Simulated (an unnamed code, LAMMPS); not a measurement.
Ladder of methods for the vacancy formation energy of bcc Mo

Reference value: 3.12 ± 0.1 eV (measured, midpoint of the printed range, monovacancy, sources range from 3.12 to 3.60; as tabulated in Byggmästar et al. (2020), arXiv:2006.14365).

| level (code) | value (eV) |
|---|---|
| MEAM library.meam-Mo (LAMMPS) | 2.04 |
| SNAP Mo_Zuo_JPCA2020.snap (LAMMPS) | 2.68 |
| PBE (unnamed code) | ? |
| HSE06 (unnamed code) | 3.46 |

Problem. What belongs in the gaps?

Solution. 
- PBE (unnamed code), value (eV): 2.87

Differences against the reference: MEAM library.meam-Mo -1.08 eV, SNAP Mo_Zuo_JPCA2020.snap -0.44 eV, PBE -0.25 eV, HSE06 +0.34 eV.

Sites in the supercell: MEAM library.meam-Mo 250, SNAP Mo_Zuo_JPCA2020.snap 250, PBE 54, HSE06 54. HSE06: the k mesh is coarse. HSE06: hybrids on metals are sensitive to the k mesh and can open a false gap. Each level is taken at its own relaxed cell. The unnamed code's density-functional and Hartree–Fock values are scalar-relativistic unless marked +SOC, with PAW data made under PBE.

Empirical potentials (MEAM library.meam-Mo) are fitted to chosen data, which need not cover the solid at hand: agreement can be built in, and what lay outside the fit can be far off. Machine-learned potentials (SNAP Mo_Zuo_JPCA2020.snap) are trained on DFT data, which may include these solids.

Differences are worked out from the printed values.
